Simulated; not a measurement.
# CHSi (doublet): one geometry, many settings at distance Si1–C2 = 2.046 Å

What do other methods and options give for CHSi (doublet) at this geometry, and how long do they take?

Method: the settings change from run to run; program: unnamed code, Gaussian basis.

24 further runs of the same task are left out: 1 for a mislabelled method, 5 for a known fault of the program, 16 that didn't finish, 2 set aside as unsound or not needed.

## (1) The system

The geometry derives from a PBE0/def2-TZVP stationary point (not a proven minimum). One bond is set to the value named and the two fragments are kept rigid.

3 atoms, charge 0, spin multiplicity 2.

Atoms are counted from 1 here; the program's logs count them from 0.

Bond lengths: Si1–C2 2.046 Å, C2–H3 1.079 Å. Angles: Si1–C2–H3 180.0°.

## (2) CCSD(T) on ROHF/6-31G

File in.yaml:

```yaml
crystal:
  periodic: [false, false, false]
  atoms:
    - {symbol: Si, position_ang: [0.000000, 0.000000, 1.723808]}
    - {symbol: C, position_ang: [0.000000, 0.000000, -0.322192]}
    - {symbol: H, position_ang: [0.000000, 0.000000, -1.401615]}
basis:
  gaussian: {orbitals: 6-31G, point_charges: [{charge: 0.50, position_ang: [3.207, -0.238, -0.014]}]}
magnetization: {spin_polarized: false, initial_magnetization: 1}
correlation: {method: ccsd_t, electrons: outside_noble_gas}
```

Launch:

```
dft run in.yaml --threads 1 --pin off --events-out ev --progress --plain --max-ram 2393MiB
```

Output, cut to the lines that bear on the results:

```text
Functional definition: HF
  name "HF"
  cite "Fock, Z. Phys. 61, 126 (1930) doi:10.1007/BF01340294"
  parent pbe
[...]
299 factors; integrals over basis functions are off by at most 2.7e-4 eV
[...]
mean field -8902.24114975 eV, -327.1513280975 hartree, gradient 5.6e-6 eV, S^2 0.750000; 11 other end points of the search recorded, 0 dependent functions left out
[...]
determinant -8902.24114975 eV, -327.1513280975 hartree, with singles and doubles -8906.73111617 eV, -327.3163313201 hartree
determinant -8902.01718163 eV, -327.1430974208 hartree, with singles and doubles -8906.54926436 eV, -327.3096483893 hartree
determinant -8900.29103146 eV, -327.0796625723 hartree, with singles and doubles -8903.46738416 eV, -327.1963913808 hartree
determinant -8899.82096649 eV, -327.0623880031 hartree, with singles and doubles -8902.98754006 eV, -327.1787574353 hartree
determinant -8902.24114975 eV, -327.1513280975 hartree, with singles and doubles -8906.73208780 eV, -327.3163670268 hartree
determinant -8902.01718163 eV, -327.1430974208 hartree, with singles and doubles -8906.55078190 eV, -327.3097041577 hartree
determinant -8902.12567429 eV, -327.1470844527 hartree, with singles and doubles -8906.72338899 eV, -327.3160473514 hartree
determinant -8902.12567429 eV, -327.1470844527 hartree, with singles and doubles -8906.72489327 eV, -327.3161026327 hartree
unrestricted determinant -8903.44139661 eV, -327.1954363560 hartree, S^2 1.5753
6 core orbitals not correlated: weight in the atoms' cores, before any rotation towards them, 1.000 or more for the frozen orbitals, at most 0.000 for the correlated occupied ones
reference -8902.24114975 eV, -327.1513280975 hartree; 5, 4 occupied and 13, 14 virtual orbitals, 299 factors
second order -3.64907758 eV of doubles, -0.02909055 eV of singles
cycle   1  -4.49093798 eV  change    7.4e-8 eV  update   3.1e-6
perturbative correction -0.19794333 eV, -0.0072742832 hartree
Total energy: -8906.93003106 eV, -327.3236413073 hartree
```

Wall time 2.6 s (1 thread of Intel Xeon Platinum 8488C, shared host).

From the report: correlation -4.6889 eV; T1 0.060; largest double amplitude 0.25.

## (3) CCSD/6-31G

File in.yaml:

```yaml
crystal:
  periodic: [false, false, false]
  atoms:
    - {symbol: Si, position_ang: [0.000000, 0.000000, 1.723808]}
    - {symbol: C, position_ang: [0.000000, 0.000000, -0.322192]}
    - {symbol: H, position_ang: [0.000000, 0.000000, -1.401615]}
basis:
  gaussian: {orbitals: 6-31G}
magnetization: {spin_polarized: true, initial_magnetization: 1}
hamiltonian: {xc: {name: PBE}}
correlation: {method: ccsd, electrons: all}
scf: {lower_state_search: full}
```

Same command.

Output, cut to the lines that bear on the results:

```text
Functional definition: PBE
  name "PBE"
  cite "Perdew, Burke & Ernzerhof, Phys. Rev. Lett. 77, 3865 (1996) doi:10.1103/PhysRevLett.77.3865"
  parent pbe
[...]
299 factors; integrals over basis functions are off by at most 2.7e-4 eV
[...]
mean field -8919.19959016 eV, -327.7745392877 hartree, gradient 4.7e-6 eV, S^2 0.805640; 12 other end points of the search recorded, 0 dependent functions left out
reference -8901.65732486 eV, -327.1298729284 hartree; 11, 10 occupied and 13, 14 virtual orbitals, 299 factors
second order -4.53435865 eV of doubles, -0.40790221 eV of singles
cycle   1  -4.47399125 eV  change    4.7e-1 eV  update   1.2e-1
[...]
cycle  14  -4.94215003 eV  change    6.5e-6 eV  update   2.0e-5
WARN: the results are in doubt because among natural orbitals full CI differs from the method by -0.156 eV
Total energy: -8906.59947488 eV, -327.3114935919 hartree
In doubt: among natural orbitals full CI differs from the method by -0.156 eV
```

It took 2.9 s on 1 thread of Intel Xeon Platinum 8488C, shared host.

From the report: ⟨S²⟩ of the determinant 0.806 (pure doublet: 0.75); correlation -4.9422 eV; T1 0.016; largest double amplitude 0.23. The orbitals are Kohn-Sham ones, so correlation energy and T1 don't compare with those on Hartree-Fock orbitals. The program marks this result as in doubt; its last lines say why.

## (4) NEVPT2(1,2)/6-31G

File in.yaml:

```yaml
crystal:
  periodic: [false, false, false]
  atoms:
    - {symbol: Si, position_ang: [0.000000, 0.000000, 1.723808]}
    - {symbol: C, position_ang: [0.000000, 0.000000, -0.322192]}
    - {symbol: H, position_ang: [0.000000, 0.000000, -1.401615]}
basis:
  gaussian: {orbitals: 6-31G}
magnetization: {spin_polarized: false, initial_magnetization: 1}
correlation: {method: sc_nevpt2, electrons: outside_noble_gas, active_space: {window: {electrons: 1, orbitals: 2}}}
```

Same command.

Output, cut to the lines that bear on the results:

```text
Functional definition: HF
  name "HF"
  cite "Fock, Z. Phys. 61, 126 (1930) doi:10.1007/BF01340294"
  parent pbe
[...]
299 factors; integrals over basis functions are off by at most 2.7e-4 eV
[...]
mean field -8902.01750403 eV, -327.1431092690 hartree, gradient 1.9e-6 eV, S^2 0.750000; 8 other end points of the search recorded, 0 dependent functions left out
reference -8902.01750403 eV, -327.1431092690 hartree; 11, 10 occupied and 13, 14 virtual orbitals, 299 factors
state -8902.01750403 eV, -327.1431092690 hartree
state -8902.01750403 eV, -327.1431092690 hartree; corrected -8905.78582053 eV, -327.2815923459 hartree
WARN: 1 active orbitals are nearly empty or full. The corrections depend on them more than the energy does, and are more stable in an active space without them
Total energy: -8905.78582053 eV, -327.2815923459 hartree
```

Run time: 1.1 s. Hardware: 1 thread of Intel Xeon Platinum 8488C, shared host.

From the report: 2 determinants; active occupations 1.00, 0.00. The report marks this result as in doubt.

## (5) CASCI(1,5)/6-31G*

File in.yaml:

```yaml
crystal:
  periodic: [false, false, false]
  atoms:
    - {symbol: Si, position_ang: [0.000000, 0.000000, 1.723808]}
    - {symbol: C, position_ang: [0.000000, 0.000000, -0.322192]}
    - {symbol: H, position_ang: [0.000000, 0.000000, -1.401615]}
basis:
  gaussian: {orbitals: "6-31G*", point_charges: [{charge: 0.50, position_ang: [3.225, -0.294, 0.741]}]}
magnetization: {spin_polarized: false, initial_magnetization: 1}
correlation: {active_space: {window: {electrons: 1, orbitals: 5}, fixed_orbitals: true, states: [{multiplicity: 2, weights: [0.5, 0.5, 1, 1]}], root: 3}}
```

Same command.

Output, cut to the lines that bear on the results:

```text
Functional definition: HF
  name "HF"
  cite "Fock, Z. Phys. 61, 126 (1930) doi:10.1007/BF01340294"
  parent pbe
[...]
594 factors; integrals over basis functions are off by at most 1.8e-7 eV
[...]
mean field -8902.81055939 eV, -327.1722535157 hartree, gradient 5.2e-6 eV, S^2 0.750000; 10 other end points of the search recorded, 0 dependent functions left out
reference -8902.81055939 eV, -327.1722535157 hartree; 11, 10 occupied and 25, 26 virtual orbitals, 594 factors
state -8902.81055939 eV, -327.1722535157 hartree
state -8899.80547842 eV, -327.0618188271 hartree
state -8897.23228281 eV, -326.9672556325 hartree
state -8895.22214872 eV, -326.8933845672 hartree
Total energy: -8895.22214872 eV, -326.8933845672 hartree
```

It took 0.75 s on 1 thread of Intel Xeon Platinum 8488C, shared host.

From the report: 5 determinants; active occupations (of the averaged states) 0.33, 0.33, 0.17, 0.17, 0.00.

## (6) MP2 on UHF/6-31G*

File in.yaml:

```yaml
crystal:
  periodic: [false, false, false]
  atoms:
    - {symbol: Si, position_ang: [0.000000, 0.000000, 1.723808]}
    - {symbol: C, position_ang: [0.000000, 0.000000, -0.322192]}
    - {symbol: H, position_ang: [0.000000, 0.000000, -1.401615]}
basis:
  gaussian: {orbitals: "6-31G*"}
magnetization: {spin_polarized: true, initial_magnetization: 1}
correlation: {method: mp2, electrons: all}
accuracy: high
scf: {lower_state_search: off}
```

Launched as before.

Output, cut to the lines that bear on the results:

```text
Functional definition: HF
  name "HF"
  cite "Fock, Z. Phys. 61, 126 (1930) doi:10.1007/BF01340294"
  parent pbe
[...]
648 factors; integrals over basis functions are off by at most 3.3e-9 eV
[...]
mean field -8903.84522031 eV, -327.2102766032 hartree, gradient 9.3e-8 eV, S^2 1.593517; 0 other end points of the search recorded, 0 dependent functions left out
reference -8903.84522031 eV, -327.2102766032 hartree; 11, 10 occupied and 25, 26 virtual orbitals, 648 factors
second order -4.14149368 eV of doubles, -0.00000000 eV of singles
Total energy: -8907.98671399 eV, -327.3624736889 hartree
Checks for a lower state left out: stability, starts, cluster_reference, orbital_swaps, neighbouring_geometries, increment
```

Wall time 0.33 s (1 thread of Intel Xeon Platinum 8488C, shared host).

From the report: ⟨S²⟩ of the determinant 1.594 (pure doublet: 0.75). The determinant is far from a pure spin state, so its energy mixes those of several spin states (harmless only where they are near-degenerate, as at dissociation).

## (7) CCSDT on ROHF/6-31G

File in.yaml:

```yaml
crystal:
  periodic: [false, false, false]
  atoms:
    - {symbol: Si, position_ang: [0.000000, 0.000000, 1.723808]}
    - {symbol: C, position_ang: [0.000000, 0.000000, -0.322192]}
    - {symbol: H, position_ang: [0.000000, 0.000000, -1.401615]}
basis:
  gaussian: {orbitals: 6-31G}
magnetization: {spin_polarized: false, initial_magnetization: 1}
correlation: {method: ccsdt, electrons: all, diis_vectors: 2}
```

Launched as before.

Output, cut to the lines that bear on the results:

```text
Functional definition: HF
  name "HF"
  cite "Fock, Z. Phys. 61, 126 (1930) doi:10.1007/BF01340294"
  parent pbe
[...]
499 factors; integrals over basis functions are off by at most 7.3e-8 eV
[...]
mean field -8902.01752087 eV, -327.1431098877 hartree, gradient 2.0e-6 eV, S^2 0.750000; 9 other end points of the search recorded, 0 dependent functions left out
[...]
determinant -8902.01752087 eV, -327.1431098877 hartree, with singles and doubles -8906.67519366 eV, -327.3142762056 hartree
determinant -8900.00093010 eV, -327.0690015439 hartree, with singles and doubles -8903.31033823 eV, -327.1906200496 hartree
determinant -8898.15020411 eV, -327.0009886181 hartree, with singles and doubles -8904.47568942 eV, -327.2334459157 hartree
determinant -8901.89316025 eV, -327.1385397192 hartree, with singles and doubles -8906.66533649 eV, -327.3139139616 hartree
determinant -8901.89316025 eV, -327.1385397192 hartree, with singles and doubles -8906.66791010 eV, -327.3140085399 hartree
determinant -8902.01752087 eV, -327.1431098877 hartree, with singles and doubles -8906.67671056 eV, -327.3143319506 hartree
unrestricted determinant -8903.28236437 eV, -327.1895920291 hartree, S^2 1.5911
reference -8902.01752087 eV, -327.1431098877 hartree; 11, 10 occupied and 13, 14 virtual orbitals, 499 factors
second order -3.80425146 eV of doubles, -0.02958512 eV of singles
cycle   1  -4.08150609 eV  change   -2.5e-1 eV  update   1.3e-1
[...]
cycle  35  -4.89225382 eV  change   -7.5e-7 eV  update   2.5e-6
Total energy: -8906.90977468 eV, -327.3228968993 hartree
```

Wall time 11 s (1 thread of Intel Xeon Platinum 8488C, shared host).

From the report: correlation -4.8923 eV; T1 0.040; largest double amplitude 0.28.

## (8) NEVPT4(SD)(1,3)/6-31G

Changes to in.yaml since step 7:

```diff
@@ -7,4 +7,5 @@
 basis:
-  gaussian: {orbitals: 6-31G}
+  gaussian: {orbitals: 6-31G, fitting: {mean_field: def2-universal-jkfit}}
 magnetization: {spin_polarized: false, initial_magnetization: 1}
-correlation: {method: ccsdt, electrons: all, diis_vectors: 2}
+correlation: {method: fic_nevpt4_sd, electrons: outside_noble_gas, active_space: {window: {electrons: 1, orbitals: 3}}}
+accuracy: high
```

Launched as before.

Output, cut to the lines that bear on the results:

```text
Functional definition: HF
  name "HF"
  cite "Fock, Z. Phys. 61, 126 (1930) doi:10.1007/BF01340294"
  parent pbe
[...]
221 factors; integrals over basis functions are off by at most 3.7e-2 eV
[...]
mean field -8902.01717152 eV, -327.1430970492 hartree, gradient 2.6e-8 eV, S^2 0.750000; 9 other end points of the search recorded, 0 dependent functions left out
reference -8902.01717152 eV, -327.1430970492 hartree; 11, 10 occupied and 13, 14 virtual orbitals, 221 factors
state -8902.01717152 eV, -327.1430970492 hartree
state -8902.01717152 eV, -327.1430970492 hartree; corrected -8906.30923020 eV, -327.3008272965 hartree
WARN: 2 active orbitals are nearly empty or full. The corrections depend on them more than the energy does, and are more stable in an active space without them
Total energy: -8906.30923020 eV, -327.3008272965 hartree
```

Run time: 1.8 s. Hardware: 1 thread of Intel Xeon Platinum 8488C, shared host.

From the report: 2 determinants; active occupations 1.00, 0.00, 0.00. The report marks this result as in doubt.

## (9) CCSDT on ROHF/cc-pVDZ

File in.yaml:

```yaml
crystal:
  periodic: [false, false, false]
  atoms:
    - {symbol: Si, position_ang: [0.000000, 0.000000, 1.723808]}
    - {symbol: C, position_ang: [0.000000, 0.000000, -0.322192]}
    - {symbol: H, position_ang: [0.000000, 0.000000, -1.401615]}
basis:
  gaussian: {orbitals: cc-pVDZ}
magnetization: {spin_polarized: false, initial_magnetization: 1}
correlation: {method: ccsdt, electrons: outside_noble_gas}
scf: {lower_state_search: full}
output: {forces: true}
```

Launched as before.

Output, cut to the lines that bear on the results:

```text
Functional definition: HF
  name "HF"
  cite "Fock, Z. Phys. 61, 126 (1930) doi:10.1007/BF01340294"
  parent pbe
[...]
664 factors; integrals over basis functions are off by at most 1.5e-7 eV
[...]
mean field -8903.23133771 eV, -327.1877168339 hartree, gradient 2.8e-6 eV, S^2 0.750000; 15 other end points of the search recorded, 0 dependent functions left out
[...]
determinant -8903.23133771 eV, -327.1877168339 hartree, with singles and doubles -8909.73821842 eV, -327.4268402894 hartree
determinant -8901.23573355 eV, -327.1143797336 hartree, with singles and doubles -8906.75977862 eV, -327.3173846456 hartree
determinant -8899.86479743 eV, -327.0639987604 hartree, with singles and doubles -8906.80902535 eV, -327.3191944296 hartree
determinant -8899.23427935 eV, -327.0408276486 hartree, with singles and doubles -8907.08670523 eV, -327.3293989772 hartree
[...]
unrestricted determinant -8904.46842456 eV, -327.2331789373 hartree, S^2 1.5917
6 core orbitals not correlated: weight in the atoms' cores, before any rotation towards them, 1.000 or more for the frozen orbitals, at most 0.000 for the correlated occupied ones
reference -8903.23133771 eV, -327.1877168339 hartree; 5, 4 occupied and 26, 27 virtual orbitals, 664 factors
second order -5.54052915 eV of doubles, -0.05869188 eV of singles
cycle   1  -5.97119024 eV  change   -3.7e-1 eV  update   1.3e-1
[...]
cycle  27  -6.93902389 eV  change   -5.7e-9 eV  update   7.7e-7
[...]
Total energy: -8910.17036160 eV, -327.4427212583 hartree
Atom 0 at     0.000000     0.000000     1.723808 Å, force     0.000000    -0.000000    -4.656860 eV/Å
Atom 1 at     0.000000     0.000000    -0.322192 Å, force     0.000000     0.000000     5.493835 eV/Å
Atom 2 at     0.000000     0.000000    -1.401615 Å, force    -0.000000    -0.000000    -0.836975 eV/Å
Dipole moment:    -0.000000    -0.000000     0.049495 e Å
```

Run time: 40 s. Hardware: 1 thread of Intel Xeon Platinum 8488C, shared host; peak memory 0.47 GiB.

From the report: correlation -6.9390 eV; T1 0.054; largest double amplitude 0.26.

## (10) The runs in one table

Where basis and cores are those of an earlier FCI/6-31G run (-8906.8169 eV), and the state is the same kind, the miss against it is given. † marks a result that the program doubts.

```
                                                                  level         correlated  functions  energy (eV)  from FCI (meV)    time
                          CCSD(T) on ROHF/6-31G (beside a point charge)  outside noble gas         24   -8906.9300                   2.6 s
                                         CCSD/6-31G (on PBE orbitals) †                all         24   -8906.5995                   2.9 s
                                                    NEVPT2(1,2)/6-31G †  outside noble gas         24   -8905.7858          1031.0   1.1 s
CASCI(1,5)/6-31G* (excited root 3 of an average, beside a point charge)                            36   -8895.2221                  0.75 s
                                                      MP2 on UHF/6-31G*                all         36   -8907.9867                  0.33 s
                                                    CCSDT on ROHF/6-31G                all         24   -8906.9098                    11 s
                                                NEVPT4(SD)(1,3)/6-31G †  outside noble gas         24   -8906.3092           507.6   1.8 s
                                                  CCSDT on ROHF/cc-pVDZ  outside noble gas         37   -8910.1704                    40 s
```

## (11) Summary of results

| quantity | value |
| --- | --- |
| runs | 8 |
| quickest | MP2 on UHF/6-31G*, 0.33 s |
| slowest | CCSDT on ROHF/cc-pVDZ, 40 s |

**Reading.** Total energies in different bases, with other cores or another treatment of relativity can't be set against each other. CCSDT on ROHF/cc-pVDZ took 121 times as long as MP2 on UHF/6-31G*; the jobs differ in more than the method. Among the correlated runs with a miss given, it spans +508 to +1031 meV.
